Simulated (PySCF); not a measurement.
**BLYP/def2-TZVP run of CH2N2 (cyanamide)**

Aim: the energy change on altering one bond length of CH2N2 (cyanamide) at BLYP/def2-TZVP, from 2 runs. The job is set up through a Python script.

Program for the calculation: PySCF 2.14.0.

1 further run of the same task is left out (set aside as unsound or not needed).

**Measured values to compare with.**

NIST CCCBDB quotes, for the gas: dipole moment 4.32 D.

The results are compared with them further down.

### 1 The system as given

The species is CH2N2 (5 atoms), meant as a singlet with charge 0. SMILES: `N#CN`. The coordinates come from a PBE0-D4/def2-TZVP relaxation.

Bond lengths: N1–C2 1.154 Å, C2–N3 1.335 Å, N3–H4 1.009 Å, N3–H5 1.009 Å. Angles: N1–C2–N3 177.4°, C2–N3–H4 115.2°, C2–N3–H5 115.2°, H4–N3–H5 113.6°.

### 2 The energy at BLYP/def2-TZVP

File calc.py:

```python
from pyscf import gto, dft

molecule = gto.M(
    atom=[
    ('N', (0.447810, -1.270520, 1.345510)),
    ('C', (0.216740, -0.523780, 0.496350)),
    ('N', (-0.007960, 0.313840, -0.518670)),
    ('H', (-0.900000, 0.205110, -0.976640)),
    ('H', (0.243420, 1.275350, -0.346570)),
],
    max_memory=1860,
    charge=0,
    basis='def2-tzvp',
    spin=0,
    verbose=3,
)

ks = dft.RKS(molecule, xc='blyp')
ks.conv_tol = 1e-10
ks.grids.level = 5
ks.kernel()
if not ks.converged:
    ks = ks.newton().run(ks.mo_coeff, ks.mo_occ)

e_tot = ks.e_tot
print('E(%s) = %.9f' % ('BLYP', e_tot))
```

On the command line:

```bash
OMP_NUM_THREADS=1 python calc.py
```

The log of the run:

```text
converged SCF energy = -148.812145593387
E(BLYP) = -148.812145593
```

It took 19 s on 1 thread of Arm Neoverse N1, shared host; peak memory 0.52 GiB.

### 3 The distorted shape

File input.py:

```python
from pyscf import gto, dft

system = gto.M(
    atom=[
    ('N', (0.515226, -1.521827, 1.650041)),
    ('C', (0.284156, -0.775087, 0.800881)),
    ('N', (-0.007960, 0.313840, -0.518670)),
    ('H', (-0.900000, 0.205110, -0.976640)),
    ('H', (0.243420, 1.275350, -0.346570)),
],
    basis='def2-tzvp',
    charge=0,
    spin=0,
    verbose=3,
    max_memory=1860,
)

mf = dft.RKS(system)
mf.xc = 'blyp'
mf.grids.level = 5
mf.conv_tol = 1e-10
mf.kernel()
if not mf.converged:
    mf = mf.newton().run(mf.mo_coeff, mf.mo_occ)

e_final = mf.e_tot
print('Final energy', e_final)
```

On the command line:

```bash
OMP_NUM_THREADS=1 python input.py
```

The log of the run:

```text
converged SCF energy = -148.750858771272
Final energy -148.75085877127185
```

It took 20 s on 1 thread of Arm Neoverse N1, shared host; peak memory 0.52 GiB.

### 4 Outcome

At BLYP/def2-TZVP:

| quantity | value |
| --- | --- |
| first shape: total energy | -148.81215 Eh |
| first shape: dipole moment | 4.61 D |
| first shape: HOMO energy | -6.50 eV |
| first shape: LUMO energy | -0.76 eV |
| first shape: HOMO–LUMO gap | 5.74 eV |
| distorted shape: total energy | -148.75086 Eh |
| distorted shape: dipole moment | 3.98 D |
| distorted shape: HOMO energy | -6.89 eV |
| distorted shape: LUMO energy | -2.69 eV |
| distorted shape: HOMO–LUMO gap | 4.20 eV |
| energy change with the C2–N3 bond stretched from 1.335 to 1.736 Å | 1.668 eV |

With the C2–N3 bond stretched from 1.335 to 1.736 Å the energy rises by 1.67 eV (38 kcal/mol). The first shape isn't relaxed at this level, so the change isn't measured from a minimum. The measured dipole moment is 4.32 D (NIST CCCBDB); the computed value is 0.29 D (7 %) too high.
